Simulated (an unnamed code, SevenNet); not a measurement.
**Formation enthalpy of zinc-blende GaP: levels of theory against measurement**

Reference value: -0.531 ± 0.04 eV/atom (measured, 298 K, copied from a table, unchecked, not corrected to a static lattice, sources range from -0.531 to -0.456; as tabulated in Wang et al. (2021), doi:10.1038/s41598-021-94550-5).

| level (code) | value (eV/atom) |
|---|---|
| SevenNet-l3i5 (SevenNet) | -0.418 |
| LDA (unnamed code) | -0.414 |
| PBE (unnamed code) | (withheld) |
| r²SCAN-D4 (unnamed code) | -0.525 |
| HSE06 (unnamed code) | -0.521 |

Problem. What belongs in the gaps?

Solution. 
- PBE (unnamed code), value (eV/atom): -0.432

Differences against the reference: SevenNet-l3i5 +0.113 eV/atom, LDA +0.117 eV/atom, PBE +0.099 eV/atom, r²SCAN-D4 +0.006 eV/atom, HSE06 +0.010 eV/atom.

These differences don't rank the levels. Against the other end of the sources' range, -0.456 eV/atom, PBE and LDA would lie nearer than r²SCAN-D4 and HSE06. What the rows do show is that r²SCAN-D4 and HSE06 bind GaP more strongly against its elements than LDA and PBE do.

The measured value isn't corrected to a static lattice, so vibrations enter the comparison.  All levels take black phosphorus as the reference, while thermochemical tables mostly take white phosphorus, which is less stable. No correction is made for this, and it can be as large as the differences above. HSE06: hybrids on metals are sensitive to the k mesh and can open a false gap. Each level is taken at its own relaxed cell. The unnamed code's density-functional and Hartree–Fock values are scalar-relativistic unless marked +SOC, with PAW data made under PBE.

Machine-learned potentials (SevenNet-l3i5) are trained on DFT data, which may include these solids.

Differences are worked out from the printed values.
